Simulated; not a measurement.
Sn (diamond): measured values beside static-lattice DFT from the program (plane waves, PAW), each functional on its own relaxed cell.

Basis and source of the measured values:
- a, V: static lattice; 0 K; static lattice: zero-point anharmonic expansion removed; as given in Daniel Mejia-Rodriguez, S. B. Trickey, Physical review. B. (2018), arXiv:1807.09216
- gap: temperature not stated; as given in arXiv:1807.05623

```
quantity     measured    LDA    PBE  PBE+D3(BJ)  PBEsol  r²SCAN  r²SCAN+D4
-----------  --------  -----  -----  ----------  ------  ------  ---------
a (Å)               ?  6.474  6.656       6.573   6.541   6.566      6.543
V (Å³/atom)         ?  33.92  36.86       35.51   34.98   35.39      35.02
gap (eV)            ?   0.00   0.00        0.00    0.00    0.00       0.00
```

Task: What belongs in the gaps?

Result: 
- a (Å), measured: 6.477
- V (Å³/atom), measured: 33.97
- gap (eV), measured: 0.00

Errors where the measurement is reduced to the static lattice: a: LDA 0.0 %, PBE 2.8 %, PBE+D3(BJ) 1.5 %, PBEsol 1.0 %, r²SCAN 1.4 %, r²SCAN+D4 1.0 %; V: LDA -0.1 %, PBE 8.5 %, PBE+D3(BJ) 4.5 %, PBEsol 3.0 %, r²SCAN 4.2 %, r²SCAN+D4 3.1 %.

Where the basis is not the static lattice, differences also hold thermal and zero-point effects, which the calculations leave out.

Not the usual ambient phase: Sn, diamond. All cells were relaxed under the symmetry of their starts (and spin orders); stability against distortions was not tested throughout. Spin–orbit coupling is left out wherever it is not named.

Potentials: the later of the program's two PAW sets.

The program is a plane-wave DFT code.
